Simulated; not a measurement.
System: chalcopyrite AgAlSe₂. Method: PBE (PAW).

Run with plane-wave cutoff 520 eV, 8×8×8 k mesh, Fermi–Dirac smearing 0.01 eV, no spin polarisation, scalar-relativistic PAW data made under PBE.

Cell (measured lattice):

```cif
data_Ag2Al2Se4
_chemical_formula_sum 'Al2 Ag2 Se4'
_space_group_name_H-M_alt 'P 1'
_space_group_IT_number 1
_cell_length_a 6.82582
_cell_length_b 6.82582
_cell_length_c 6.82582
_cell_angle_alpha 128.322
_cell_angle_beta 128.322
_cell_angle_gamma 76.104
loop_
_space_group_symop_operation_xyz
  'x, y, z'
loop_
_atom_site_label
_atom_site_type_symbol
_atom_site_fract_x
_atom_site_fract_y
_atom_site_fract_z
_atom_site_occupancy
Al1 Al 0.50000 0.50000 0.00000 1
Al2 Al 0.25000 0.75000 0.50000 1
Ag1 Ag 0.00000 0.00000 0.00000 1
Ag2 Ag 0.75000 0.25000 0.50000 1
Se1 Se 0.87500 0.84509 0.47009 1
Se2 Se 0.15491 0.62500 0.02991 1
Se3 Se 0.37500 0.40491 0.52991 1
Se4 Se 0.59509 0.12500 0.97009 1
```

Problem. Predict the band gap.

Solution. 
band gap: 1.23 eV

Measured, for comparison: band gap 2.55 eV (temperature not stated, not corrected to a static lattice, direct or pseudo-direct at Γ; as tabulated in Ghosh et al. (2024), arXiv:2401.16805).

Note: cell and atoms aren't relaxed at this level (largest force component 0.18 eV/Å, pressure 3.5 GPa).

Spin–orbit coupling is not included.

The program is an electronic-structure code.
